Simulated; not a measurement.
Pb (fcc (Cu type), Fm-3m) is relaxed with r²SCAN+D4 (plane waves, PAW). What lattice parameters of the conventional cell result?

a = 4.972 Å.

Measured, for comparison: a (Å) 4.902 [static lattice; 0 K; as given in Gábor I. Csonka, John P. Perdew, Adrienn Ruzsinszky et al., Physical Review B (2009), arXiv:0903.4037] against 4.972. The calculation is for a static lattice.

The r²SCAN+D4 relaxation kept the symmetry of its start. The pairwise dispersion correction was not fitted to metals. Scalar-relativistic: spin–orbit coupling is off unless named, which matters more the heavier the elements.

Potentials: the earlier of the program's two PAW sets. The files were generated under PBE; for other functionals the program regenerates the frozen cores, and for LDA and PBEsol the local potential too.
